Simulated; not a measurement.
In the unnamed program at the PBE level (PAW), Nb in the bcc (W type) structure (Im-3m) relaxes to a = 3.309 Å.

Electronic character: metallic (no gap). Gap from PBE with spin–orbit coupling: none (metallic).

The bulk modulus is 168 GPa.

Measured, for comparison: a (Å) 3.294 [static lattice; 0 K; as given in Daniel Mejia-Rodriguez, S. B. Trickey, Physical review. B. (2018), arXiv:1807.09216] against 3.309; B₀ (GPa) 173 [static lattice; 0 K; as given in Daniel Mejia-Rodriguez, S. B. Trickey, Physical review. B. (2018), arXiv:1807.09216] against 168. The calculation is for a static lattice.

Symmetry was held in the PBE relaxation. The run is not spin-polarised. Scalar-relativistic: spin–orbit coupling is off unless named, which matters more the heavier the elements.

Potentials: the earlier of the program's two PAW sets.
